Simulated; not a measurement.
# B₂H (doublet): one geometry, many settings at a displaced geometry (v2), part 2 of 3

Gaussian basis; the settings change from run to run.

### 8 CCSDT(Q)/6-31G

File in.yaml:

```yaml
crystal:
  periodic: [false, false, false]
  atoms:
    - {symbol: B, position_ang: [0.084376, 0.005225, 0.110087]}
    - {symbol: B, position_ang: [-0.080498, 0.013599, -1.401031]}
    - {symbol: H, position_ang: [-0.003878, -0.018825, 1.290944]}
basis:
  gaussian: {orbitals: 6-31G}
magnetization: {spin_polarized: false, initial_magnetization: 1}
hamiltonian: {xc: {name: PBE0}, pseudopotentials: {relativity: scalar}}
correlation: {method: ccsdt_q, electrons: outside_noble_gas, diis_vectors: 4}
scf: {lower_state_search: off}
```

The run is started by

```
> dft run in.yaml --threads 1 --pin off --events-out ev --progress --plain --max-ram 2393MiB
```

The log of the run:

```text
Functional definition: PBE0
  name "PBE0"
  cite "Adamo & Barone, J. Chem. Phys. 110, 6158 (1999) doi:10.1063/1.478522"
  cite "Perdew, Burke & Ernzerhof, Phys. Rev. Lett. 77, 3865 (1996) doi:10.1103/PhysRevLett.77.3865"
  parent pbe
  parameter a = 0.25
  parameter kappa = 0.804
  parameter beta = 0.06672455060314922
  exchange = (1 - a)*pbe_x(kappa = kappa, mu = beta*pi^2/3) + a*exact_x
  correlation = pbe_c(beta = beta)
these checks for a lower state are left out or cut short: stability, starts, cluster_reference, orbital_swaps, neighbouring_geometries, increment
436 factors; integrals over basis functions are off by at most 1.6e-7 eV
mean field evaluation 1: about -1358.9963 eV, gradient 7.2e0 eV
mean field evaluation 2: about -1358.9899 eV, gradient 7.2e0 eV
mean field evaluation 4: about -1359.1970 eV, gradient 3.9e0 eV
mean field evaluation 8: about -1359.3162 eV, gradient 4.0e-1 eV
mean field evaluation 16: about -1359.3168 eV, gradient 1.7e-6 eV
mean field -1359.31676790 eV, -49.9539698425 hartree, gradient 1.7e-6 eV, S^2 0.750000; 0 other end points of the search recorded, 0 dependent functions left out
2 core orbitals not correlated: weight in the atoms' cores, before any rotation towards them, 1.000 or more for the frozen orbitals, at most 0.000 for the correlated occupied ones
reference -1352.03144361 eV, -49.6862391127 hartree; 4, 3 occupied and 14, 15 virtual orbitals, 436 factors
second order -2.46493128 eV of doubles, -0.16231335 eV of singles
cycle   1  -2.94174946 eV  change   -3.2e-1 eV  update   1.1e-1
cycle   2  -3.20630288 eV  change   -2.6e-1 eV  update   6.7e-2
cycle   3  -3.51777283 eV  change   -3.1e-1 eV  update   4.8e-2
cycle   4  -3.56206348 eV  change   -4.4e-2 eV  update   3.3e-2
cycle   5  -3.60652266 eV  change   -4.4e-2 eV  update   2.8e-2
cycle   6  -3.66874243 eV  change   -6.2e-2 eV  update   2.6e-2
cycle   7  -3.68547495 eV  change   -1.7e-2 eV  update   2.5e-2
cycle   8  -3.68868012 eV  change   -3.2e-3 eV  update   2.4e-2
cycle   9  -3.72387012 eV  change   -3.5e-2 eV  update   2.5e-2
cycle  10  -3.75178974 eV  change   -2.8e-2 eV  update   2.2e-2
cycle  11  -3.80448542 eV  change   -5.3e-2 eV  update   1.9e-2
cycle  12  -3.82076816 eV  change   -1.6e-2 eV  update   1.6e-2
cycle  13  -3.82105559 eV  change   -2.9e-4 eV  update   1.3e-2
cycle  14  -3.82254741 eV  change   -1.5e-3 eV  update   1.0e-2
cycle  15  -3.81603392 eV  change    6.5e-3 eV  update   9.9e-3
cycle  16  -3.81746367 eV  change   -1.4e-3 eV  update   8.7e-3
cycle  17  -3.81982806 eV  change   -2.4e-3 eV  update   8.1e-3
cycle  18  -3.82194284 eV  change   -2.1e-3 eV  update   7.8e-3
cycle  19  -3.82277870 eV  change   -8.4e-4 eV  update   7.7e-3
cycle  20  -3.82478961 eV  change   -2.0e-3 eV  update   7.7e-3
cycle  21  -3.82839652 eV  change   -3.6e-3 eV  update   7.7e-3
cycle  22  -3.83121352 eV  change   -2.8e-3 eV  update   7.6e-3
cycle  23  -3.83051887 eV  change    6.9e-4 eV  update   7.6e-3
cycle  24  -3.83125852 eV  change   -7.4e-4 eV  update   7.6e-3
cycle  25  -3.83299993 eV  change   -1.7e-3 eV  update   7.6e-3
cycle  26  -3.83452691 eV  change   -1.5e-3 eV  update   7.6e-3
cycle  27  -3.83419934 eV  change    3.3e-4 eV  update   7.6e-3
cycle  28  -3.83408209 eV  change    1.2e-4 eV  update   7.6e-3
cycle  29  -3.83141356 eV  change    2.7e-3 eV  update   7.6e-3
cycle  30  -3.83074901 eV  change    6.6e-4 eV  update   7.5e-3
cycle  31  -3.83138295 eV  change   -6.3e-4 eV  update   7.6e-3
cycle  32  -3.83144281 eV  change   -6.0e-5 eV  update   7.5e-3
cycle  33  -3.83142124 eV  change    2.2e-5 eV  update   7.5e-3
cycle  34  -3.83175025 eV  change   -3.3e-4 eV  update   7.5e-3
cycle  35  -3.83133849 eV  change    4.1e-4 eV  update   7.5e-3
cycle  36  -3.83113228 eV  change    2.1e-4 eV  update   7.5e-3
cycle  37  -3.83010216 eV  change    1.0e-3 eV  update   7.4e-3
cycle  38  -3.82892890 eV  change    1.2e-3 eV  update   7.4e-3
cycle  39  -3.82809995 eV  change    8.3e-4 eV  update   7.3e-3
cycle  40  -3.84728841 eV  change   -1.9e-2 eV  update   7.3e-3
cycle  41  -3.83278217 eV  change    1.5e-2 eV  update   1.1e-2
cycle  42  -3.83579980 eV  change   -3.0e-3 eV  update   7.7e-3
cycle  43  -3.82297883 eV  change    1.3e-2 eV  update   8.5e-3
cycle  44  -3.81719498 eV  change    5.8e-3 eV  update   7.2e-3
cycle  45  -3.81462251 eV  change    2.6e-3 eV  update   7.0e-3
cycle  46  -3.81986867 eV  change   -5.2e-3 eV  update   7.2e-3
cycle  47  -3.82133868 eV  change   -1.5e-3 eV  update   7.7e-3
cycle  48  -3.81450054 eV  change    6.8e-3 eV  update   7.8e-3
cycle  49  -3.80093592 eV  change    1.4e-2 eV  update   7.2e-3
cycle  50  -3.80061967 eV  change    3.2e-4 eV  update   6.7e-3
cycle  51  -3.79709124 eV  change    3.5e-3 eV  update   6.1e-3
cycle  52  -3.78970326 eV  change    7.4e-3 eV  update   5.9e-3
cycle  53  -3.78396515 eV  change    5.7e-3 eV  update   5.2e-3
cycle  54  -3.77925970 eV  change    4.7e-3 eV  update   4.8e-3
cycle  55  -3.77909688 eV  change    1.6e-4 eV  update   4.4e-3
cycle  56  -3.77711976 eV  change    2.0e-3 eV  update   4.4e-3
cycle  57  -3.77667358 eV  change    4.5e-4 eV  update   4.3e-3
cycle  58  -3.77762738 eV  change   -9.5e-4 eV  update   4.3e-3
cycle  59  -3.77762977 eV  change   -2.4e-6 eV  update   4.3e-3
cycle  60  -3.77799142 eV  change   -3.6e-4 eV  update   4.3e-3
cycle  61  -3.77844979 eV  change   -4.6e-4 eV  update   4.2e-3
cycle  62  -3.77810050 eV  change    3.5e-4 eV  update   4.1e-3
cycle  63  -3.77862492 eV  change   -5.2e-4 eV  update   4.1e-3
cycle  64  -3.77849283 eV  change    1.3e-4 eV  update   4.1e-3
cycle  65  -3.77846535 eV  change    2.7e-5 eV  update   4.1e-3
cycle  66  -3.77843554 eV  change    3.0e-5 eV  update   4.1e-3
cycle  67  -3.77804549 eV  change    3.9e-4 eV  update   4.1e-3
cycle  68  -3.77808983 eV  change   -4.4e-5 eV  update   4.1e-3
cycle  69  -3.77732692 eV  change    7.6e-4 eV  update   4.1e-3
cycle  70  -3.77691561 eV  change    4.1e-4 eV  update   4.0e-3
cycle  71  -3.77589172 eV  change    1.0e-3 eV  update   3.9e-3
cycle  72  -3.77698245 eV  change   -1.1e-3 eV  update   3.7e-3
cycle  73  -3.77748056 eV  change   -5.0e-4 eV  update   3.5e-3
cycle  74  -3.77658024 eV  change    9.0e-4 eV  update   3.5e-3
cycle  75  -3.77569343 eV  change    8.9e-4 eV  update   3.3e-3
cycle  76  -3.77002026 eV  change    5.7e-3 eV  update   3.2e-3
cycle  77  -3.76786659 eV  change    2.2e-3 eV  update   2.9e-3
cycle  78  -3.76713312 eV  change    7.3e-4 eV  update   2.7e-3
cycle  79  -3.76697686 eV  change    1.6e-4 eV  update   2.7e-3
cycle  80  -3.76690451 eV  change    7.2e-5 eV  update   2.7e-3
cycle  81  -3.76717676 eV  change   -2.7e-4 eV  update   2.7e-3
cycle  82  -3.76751179 eV  change   -3.4e-4 eV  update   2.6e-3
cycle  83  -3.76641847 eV  change    1.1e-3 eV  update   2.6e-3
cycle  84  -3.76595264 eV  change    4.7e-4 eV  update   2.4e-3
cycle  85  -3.76458182 eV  change    1.4e-3 eV  update   2.2e-3
cycle  86  -3.75835226 eV  change    6.2e-3 eV  update   2.0e-3
cycle  87  -3.75713087 eV  change    1.2e-3 eV  update   1.8e-3
cycle  88  -3.75732203 eV  change   -1.9e-4 eV  update   1.7e-3
cycle  89  -3.75672658 eV  change    6.0e-4 eV  update   1.7e-3
cycle  90  -3.75553178 eV  change    1.2e-3 eV  update   1.7e-3
cycle  91  -3.75165528 eV  change    3.9e-3 eV  update   1.6e-3
cycle  92  -3.74783581 eV  change    3.8e-3 eV  update   1.2e-3
cycle  93  -3.74765744 eV  change    1.8e-4 eV  update   9.8e-4
cycle  94  -3.74785813 eV  change   -2.0e-4 eV  update   9.5e-4
cycle  95  -3.74785360 eV  change    4.5e-6 eV  update   8.8e-4
cycle  96  -3.74770715 eV  change    1.5e-4 eV  update   8.2e-4
cycle  97  -3.74710337 eV  change    6.0e-4 eV  update   7.8e-4
cycle  98  -3.74583111 eV  change    1.3e-3 eV  update   6.9e-4
cycle  99  -3.74560683 eV  change    2.2e-4 eV  update   6.5e-4
cycle 100  -3.74546249 eV  change    1.4e-4 eV  update   6.4e-4
cycle 101  -3.74558676 eV  change   -1.2e-4 eV  update   6.4e-4
cycle 102  -3.74589343 eV  change   -3.1e-4 eV  update   6.3e-4
cycle 103  -3.74636099 eV  change   -4.7e-4 eV  update   6.1e-4
cycle 104  -3.74662500 eV  change   -2.6e-4 eV  update   5.6e-4
cycle 105  -3.74708648 eV  change   -4.6e-4 eV  update   5.2e-4
cycle 106  -3.74726442 eV  change   -1.8e-4 eV  update   4.6e-4
cycle 107  -3.74733082 eV  change   -6.6e-5 eV  update   4.6e-4
cycle 108  -3.74761594 eV  change   -2.9e-4 eV  update   4.5e-4
cycle 109  -3.74812536 eV  change   -5.1e-4 eV  update   4.4e-4
cycle 110  -3.74833317 eV  change   -2.1e-4 eV  update   4.2e-4
cycle 111  -3.74911652 eV  change   -7.8e-4 eV  update   4.0e-4
cycle 112  -3.74913370 eV  change   -1.7e-5 eV  update   3.8e-4
cycle 113  -3.74910764 eV  change    2.6e-5 eV  update   3.8e-4
cycle 114  -3.74905424 eV  change    5.3e-5 eV  update   3.8e-4
cycle 115  -3.74885044 eV  change    2.0e-4 eV  update   3.8e-4
cycle 116  -3.74938534 eV  change   -5.3e-4 eV  update   3.9e-4
cycle 117  -3.74912153 eV  change    2.6e-4 eV  update   4.0e-4
cycle 118  -3.74850268 eV  change    6.2e-4 eV  update   3.9e-4
cycle 119  -3.74824232 eV  change    2.6e-4 eV  update   3.0e-4
cycle 120  -3.74800563 eV  change    2.4e-4 eV  update   2.6e-4
cycle 121  -3.74818018 eV  change   -1.7e-4 eV  update   2.3e-4
cycle 122  -3.74814938 eV  change    3.1e-5 eV  update   1.8e-4
cycle 123  -3.74831149 eV  change   -1.6e-4 eV  update   1.6e-4
cycle 124  -3.74836015 eV  change   -4.9e-5 eV  update   1.3e-4
cycle 125  -3.74837105 eV  change   -1.1e-5 eV  update   1.1e-4
cycle 126  -3.74836762 eV  change    3.4e-6 eV  update   1.1e-4
cycle 127  -3.74836703 eV  change    5.9e-7 eV  update   1.1e-4
cycle 128  -3.74826664 eV  change    1.0e-4 eV  update   1.0e-4
cycle 129  -3.74823558 eV  change    3.1e-5 eV  update   9.3e-5
cycle 130  -3.74814666 eV  change    8.9e-5 eV  update   8.2e-5
cycle 131  -3.74812959 eV  change    1.7e-5 eV  update   7.4e-5
cycle 132  -3.74814875 eV  change   -1.9e-5 eV  update   7.2e-5
cycle 133  -3.74818911 eV  change   -4.0e-5 eV  update   7.3e-5
cycle 134  -3.74816757 eV  change    2.2e-5 eV  update   7.4e-5
cycle 135  -3.74817142 eV  change   -3.9e-6 eV  update   7.4e-5
cycle 136  -3.74807466 eV  change    9.7e-5 eV  update   7.5e-5
cycle 137  -3.74797360 eV  change    1.0e-4 eV  update   6.6e-5
cycle 138  -3.74794747 eV  change    2.6e-5 eV  update   6.3e-5
cycle 139  -3.74796564 eV  change   -1.8e-5 eV  update   6.2e-5
cycle 140  -3.74801251 eV  change   -4.7e-5 eV  update   6.2e-5
cycle 141  -3.74801291 eV  change   -4.0e-7 eV  update   6.3e-5
cycle 142  -3.74805742 eV  change   -4.5e-5 eV  update   6.2e-5
cycle 143  -3.74798348 eV  change    7.4e-5 eV  update   6.3e-5
cycle 144  -3.74805475 eV  change   -7.1e-5 eV  update   6.4e-5
cycle 145  -3.74810212 eV  change   -4.7e-5 eV  update   6.3e-5
cycle 146  -3.74806886 eV  change    3.3e-5 eV  update   6.3e-5
cycle 147  -3.74808434 eV  change   -1.5e-5 eV  update   6.4e-5
cycle 148  -3.74805973 eV  change    2.5e-5 eV  update   6.5e-5
cycle 149  -3.74805501 eV  change    4.7e-6 eV  update   6.3e-5
cycle 150  -3.74804953 eV  change    5.5e-6 eV  update   5.3e-5
cycle 151  -3.74801594 eV  change    3.4e-5 eV  update   4.4e-5
cycle 152  -3.74801056 eV  change    5.4e-6 eV  update   4.1e-5
cycle 153  -3.74795960 eV  change    5.1e-5 eV  update   3.7e-5
cycle 154  -3.74794675 eV  change    1.3e-5 eV  update   3.6e-5
cycle 155  -3.74792384 eV  change    2.3e-5 eV  update   3.5e-5
cycle 156  -3.74792594 eV  change   -2.1e-6 eV  update   3.4e-5
cycle 157  -3.74793445 eV  change   -8.5e-6 eV  update   3.3e-5
cycle 158  -3.74793829 eV  change   -3.8e-6 eV  update   3.1e-5
cycle 159  -3.74792955 eV  change    8.7e-6 eV  update   3.1e-5
cycle 160  -3.74792396 eV  change    5.6e-6 eV  update   3.1e-5
cycle 161  -3.74791161 eV  change    1.2e-5 eV  update   2.9e-5
cycle 162  -3.74791491 eV  change   -3.3e-6 eV  update   2.8e-5
cycle 163  -3.74791835 eV  change   -3.4e-6 eV  update   2.7e-5
cycle 164  -3.74792063 eV  change   -2.3e-6 eV  update   2.5e-5
cycle 165  -3.74794175 eV  change   -2.1e-5 eV  update   2.4e-5
cycle 166  -3.74794725 eV  change   -5.5e-6 eV  update   2.3e-5
cycle 167  -3.74795646 eV  change   -9.2e-6 eV  update   2.3e-5
cycle 168  -3.74796286 eV  change   -6.4e-6 eV  update   2.3e-5
cycle 169  -3.74795950 eV  change    3.4e-6 eV  update   2.3e-5
cycle 170  -3.74800164 eV  change   -4.2e-5 eV  update   2.0e-5
cycle 171  -3.74804128 eV  change   -4.0e-5 eV  update   1.6e-5
cycle 172  -3.74804265 eV  change   -1.4e-6 eV  update   1.3e-5
cycle 173  -3.74807347 eV  change   -3.1e-5 eV  update   1.1e-5
cycle 174  -3.74806870 eV  change    4.8e-6 eV  update   9.4e-6
cycle 175  -3.74807064 eV  change   -1.9e-6 eV  update   8.0e-6
cycle 176  -3.74806917 eV  change    1.5e-6 eV  update   7.3e-6
cycle 177  -3.74807280 eV  change   -3.6e-6 eV  update   5.8e-6
cycle 178  -3.74807780 eV  change   -5.0e-6 eV  update   5.0e-6
cycle 179  -3.74807898 eV  change   -1.2e-6 eV  update   4.7e-6
cycle   1  -3.74807805 eV  update   4.4e-6
cycle   2  -3.74807790 eV  change    1.4e-7 eV  update   4.4e-6
cycle   3  -3.74807633 eV  change    1.6e-6 eV  update   4.4e-6
cycle   4  -3.74807740 eV  change   -1.1e-6 eV  update   4.0e-6
cycle   5  -3.74807753 eV  change   -1.4e-7 eV  update   2.9e-6
cycle   6  -3.74807838 eV  change   -8.5e-7 eV  update   2.6e-6
cycle   7  -3.74807798 eV  change    4.0e-7 eV  update   2.3e-6
cycle   8  -3.74807870 eV  change   -7.2e-7 eV  update   2.0e-6
cycle   9  -3.74807878 eV  change   -8.0e-8 eV  update   1.8e-6
cycle  10  -3.74807912 eV  change   -3.4e-7 eV  update   1.7e-6
cycle  11  -3.74807959 eV  change   -4.7e-7 eV  update   1.7e-6
cycle  12  -3.74807959 eV  change   -5.0e-9 eV  update   1.6e-6
cycle  13  -3.74807952 eV  change    7.1e-8 eV  update   1.6e-6
cycle  14  -3.74808004 eV  change   -5.2e-7 eV  update   1.6e-6
cycle  15  -3.74808038 eV  change   -3.4e-7 eV  update   1.6e-6
cycle  16  -3.74808130 eV  change   -9.2e-7 eV  update   1.5e-6
cycle  17  -3.74808156 eV  change   -2.6e-7 eV  update   1.5e-6
cycle  18  -3.74808160 eV  change   -3.5e-8 eV  update   1.5e-6
cycle  19  -3.74808156 eV  change    3.7e-8 eV  update   1.5e-6
cycle  20  -3.74808161 eV  change   -4.9e-8 eV  update   1.5e-6
cycle  21  -3.74808151 eV  change    9.9e-8 eV  update   1.5e-6
cycle  22  -3.74808136 eV  change    1.5e-7 eV  update   1.5e-6
cycle  23  -3.74808129 eV  change    6.6e-8 eV  update   1.5e-6
cycle  24  -3.74808125 eV  change    4.5e-8 eV  update   1.5e-6
cycle  25  -3.74808127 eV  change   -2.7e-8 eV  update   1.5e-6
cycle  26  -3.74808112 eV  change    1.6e-7 eV  update   1.5e-6
cycle  27  -3.74808107 eV  change    4.4e-8 eV  update   1.5e-6
cycle  28  -3.74808105 eV  change    2.4e-8 eV  update   1.5e-6
cycle  29  -3.74808102 eV  change    3.5e-8 eV  update   1.5e-6
cycle  30  -3.74808095 eV  change    6.6e-8 eV  update   1.5e-6
cycle  31  -3.74808112 eV  change   -1.7e-7 eV  update   1.5e-6
cycle  32  -3.74808087 eV  change    2.5e-7 eV  update   1.5e-6
cycle  33  -3.74808080 eV  change    6.7e-8 eV  update   1.5e-6
cycle  34  -3.74808080 eV  change    2.8e-9 eV  update   1.5e-6
cycle  35  -3.74808084 eV  change   -4.7e-8 eV  update   1.5e-6
cycle  36  -3.74808079 eV  change    5.8e-8 eV  update   1.5e-6
cycle  37  -3.74808089 eV  change   -1.0e-7 eV  update   1.5e-6
cycle  38  -3.74808088 eV  change    9.5e-9 eV  update   1.5e-6
cycle  39  -3.74808089 eV  change   -1.4e-8 eV  update   1.5e-6
cycle  40  -3.74808094 eV  change   -4.9e-8 eV  update   1.5e-6
cycle  41  -3.74808095 eV  change   -9.8e-9 eV  update   1.5e-6
cycle  42  -3.74808085 eV  change    1.0e-7 eV  update   1.5e-6
cycle  43  -3.74808076 eV  change    9.2e-8 eV  update   1.5e-6
cycle  44  -3.74808098 eV  change   -2.2e-7 eV  update   1.5e-6
cycle  45  -3.74808115 eV  change   -1.7e-7 eV  update   1.4e-6
cycle  46  -3.74808202 eV  change   -8.6e-7 eV  update   1.4e-6
cycle  47  -3.74808324 eV  change   -1.2e-6 eV  update   1.4e-6
cycle  48  -3.74808451 eV  change   -1.3e-6 eV  update   1.3e-6
cycle  49  -3.74808534 eV  change   -8.3e-7 eV  update   1.3e-6
cycle  50  -3.74808705 eV  change   -1.7e-6 eV  update   1.2e-6
cycle  51  -3.74808832 eV  change   -1.3e-6 eV  update   1.0e-6
cycle  52  -3.74808803 eV  change    2.9e-7 eV  update   8.7e-7
cycle  53  -3.74808857 eV  change   -5.4e-7 eV  update   6.9e-7
cycle  54  -3.74808827 eV  change    3.0e-7 eV  update   6.3e-7
cycle  55  -3.74808783 eV  change    4.4e-7 eV  update   5.9e-7
cycle  56  -3.74808770 eV  change    1.3e-7 eV  update   5.2e-7
cycle  57  -3.74808777 eV  change   -7.8e-8 eV  update   4.7e-7
cycle  58  -3.74808848 eV  change   -7.0e-7 eV  update   4.5e-7
cycle  59  -3.74808845 eV  change    2.2e-8 eV  update   4.4e-7
cycle  60  -3.74808831 eV  change    1.5e-7 eV  update   4.4e-7
cycle  61  -3.74808815 eV  change    1.5e-7 eV  update   4.4e-7
cycle  62  -3.74808816 eV  change   -9.0e-9 eV  update   4.4e-7
cycle  63  -3.74808815 eV  change    8.9e-9 eV  update   4.4e-7
cycle  64  -3.74808867 eV  change   -5.1e-7 eV  update   4.3e-7
cycle  65  -3.74808863 eV  change    3.3e-8 eV  update   4.2e-7
cycle  66  -3.74808873 eV  change   -9.2e-8 eV  update   4.2e-7
cycle  67  -3.74808849 eV  change    2.4e-7 eV  update   4.2e-7
cycle  68  -3.74808860 eV  change   -1.1e-7 eV  update   4.1e-7
cycle  69  -3.74808876 eV  change   -1.7e-7 eV  update   3.9e-7
cycle  70  -3.74808924 eV  change   -4.8e-7 eV  update   3.5e-7
cycle  71  -3.74808924 eV  change   4.3e-10 eV  update   3.0e-7
cycle  72  -3.74808956 eV  change   -3.2e-7 eV  update   2.7e-7
cycle  73  -3.74808958 eV  change   -1.6e-8 eV  update   2.5e-7
cycle  74  -3.74808955 eV  change    2.5e-8 eV  update   2.5e-7
cycle  75  -3.74808950 eV  change    4.7e-8 eV  update   2.5e-7
cycle  76  -3.74808947 eV  change    3.4e-8 eV  update   2.5e-7
cycle  77  -3.74808934 eV  change    1.3e-7 eV  update   2.3e-7
cycle  78  -3.74808937 eV  change   -2.8e-8 eV  update   2.3e-7
cycle  79  -3.74808943 eV  change   -6.1e-8 eV  update   2.2e-7
cycle  80  -3.74808953 eV  change   -9.7e-8 eV  update   2.1e-7
cycle  81  -3.74808971 eV  change   -1.8e-7 eV  update   2.0e-7
cycle  82  -3.74808972 eV  change   -6.0e-9 eV  update   1.9e-7
cycle  83  -3.74808994 eV  change   -2.2e-7 eV  update   1.9e-7
cycle  84  -3.74808988 eV  change    6.2e-8 eV  update   1.8e-7
cycle  85  -3.74808990 eV  change   -2.4e-8 eV  update   1.8e-7
cycle  86  -3.74808996 eV  change   -6.3e-8 eV  update   1.8e-7
cycle  87  -3.74808997 eV  change   -1.6e-9 eV  update   1.8e-7
cycle  88  -3.74808990 eV  change    6.9e-8 eV  update   1.8e-7
cycle  89  -3.74809002 eV  change   -1.2e-7 eV  update   1.8e-7
cycle  90  -3.74809004 eV  change   -2.2e-8 eV  update   1.8e-7
cycle  91  -3.74809003 eV  change    1.0e-8 eV  update   1.8e-7
cycle  92  -3.74809007 eV  change   -3.7e-8 eV  update   1.8e-7
cycle  93  -3.74809007 eV  change   -7.4e-9 eV  update   1.8e-7
cycle  94  -3.74809009 eV  change   -1.8e-8 eV  update   1.7e-7
cycle  95  -3.74809012 eV  change   -2.5e-8 eV  update   1.7e-7
cycle  96  -3.74809003 eV  change    8.7e-8 eV  update   1.7e-7
cycle  97  -3.74809011 eV  change   -8.5e-8 eV  update   1.8e-7
cycle  98  -3.74809016 eV  change   -4.7e-8 eV  update   1.7e-7
cycle  99  -3.74809020 eV  change   -4.2e-8 eV  update   1.7e-7
cycle 100  -3.74809019 eV  change    1.1e-8 eV  update   1.7e-7
cycle 101  -3.74809018 eV  change    1.2e-8 eV  update   1.7e-7
cycle 102  -3.74809014 eV  change    4.0e-8 eV  update   1.7e-7
cycle 103  -3.74809018 eV  change   -3.9e-8 eV  update   1.7e-7
cycle 104  -3.74809025 eV  change   -6.9e-8 eV  update   1.7e-7
cycle 105  -3.74809032 eV  change   -7.1e-8 eV  update   1.7e-7
cycle 106  -3.74809031 eV  change    1.0e-8 eV  update   1.7e-7
cycle 107  -3.74809032 eV  change   -1.5e-8 eV  update   1.7e-7
cycle 108  -3.74809031 eV  change    1.0e-8 eV  update   1.7e-7
cycle 109  -3.74809033 eV  change   -1.8e-8 eV  update   1.7e-7
cycle 110  -3.74809025 eV  change    8.7e-8 eV  update   1.7e-7
cycle 111  -3.74809037 eV  change   -1.3e-7 eV  update   1.6e-7
cycle 112  -3.74809022 eV  change    1.5e-7 eV  update   1.5e-7
cycle 113  -3.74809022 eV  change  -1.1e-10 eV  update   1.5e-7
cycle 114  -3.74809019 eV  change    2.8e-8 eV  update   1.5e-7
cycle 115  -3.74809018 eV  change    8.1e-9 eV  update   1.5e-7
cycle 116  -3.74809018 eV  change    1.3e-9 eV  update   1.5e-7
cycle 117  -3.74809017 eV  change    1.3e-8 eV  update   1.5e-7
cycle 118  -3.74809011 eV  change    6.2e-8 eV  update   1.5e-7
cycle 119  -3.74809006 eV  change    4.3e-8 eV  update   1.5e-7
cycle 120  -3.74809006 eV  change   7.3e-10 eV  update   1.5e-7
cycle 121  -3.74809007 eV  change   -2.8e-9 eV  update   1.5e-7
cycle 122  -3.74809010 eV  change   -3.5e-8 eV  update   1.5e-7
cycle 123  -3.74809008 eV  change    2.3e-8 eV  update   1.5e-7
cycle 124  -3.74809015 eV  change   -7.5e-8 eV  update   1.5e-7
cycle 125  -3.74809005 eV  change    1.1e-7 eV  update   1.4e-7
cycle 126  -3.74809002 eV  change    2.5e-8 eV  update   1.3e-7
cycle 127  -3.74809006 eV  change   -3.5e-8 eV  update   1.2e-7
cycle 128  -3.74809002 eV  change    3.3e-8 eV  update   1.2e-7
cycle 129  -3.74809004 eV  change   -2.0e-8 eV  update   1.2e-7
cycle 130  -3.74809005 eV  change   -1.0e-8 eV  update   1.1e-7
cycle 131  -3.74809012 eV  change   -6.6e-8 eV  update   1.1e-7
cycle 132  -3.74809024 eV  change   -1.2e-7 eV  update   1.0e-7
cycle 133  -3.74809025 eV  change   -1.5e-8 eV  update   9.6e-8
cycle 134  -3.74809027 eV  change   -1.5e-8 eV  update   9.5e-8
cycle 135  -3.74809028 eV  change   -1.5e-8 eV  update   9.5e-8
cycle 136  -3.74809024 eV  change    4.7e-8 eV  update   9.6e-8
cycle 137  -3.74809021 eV  change    2.3e-8 eV  update   9.2e-8
cycle 138  -3.74809020 eV  change    8.7e-9 eV  update   9.0e-8
cycle 139  -3.74809023 eV  change   -2.2e-8 eV  update   8.6e-8
cycle 140  -3.74809030 eV  change   -7.3e-8 eV  update   7.6e-8
cycle 141  -3.74809056 eV  change   -2.6e-7 eV  update   6.8e-8
cycle 142  -3.74809056 eV  change   -2.4e-9 eV  update   4.1e-8
perturbative correction -0.03120882 eV, -0.0011469031 hartree
WARN: these amplitudes may be one of several solutions (largest doubles amplitude 0.77, level shift 0.00 eV)
Total energy: -1355.81074299 eV, -49.8251258035 hartree
Relativity: scalar
Checks for a lower state left out: stability, starts, cluster_reference, orbital_swaps, neighbouring_geometries, increment
```

It took 8.5 s on 1 thread of Arm Neoverse V2, shared host.

From the report: correlation -3.7793 eV; T1 0.169; largest double amplitude 0.77. The orbitals are Kohn-Sham ones, so correlation energy and T1 don't compare with those on Hartree-Fock orbitals. The report flags that the cluster equations may have other roots.

(Continued in part 3 of 3.)
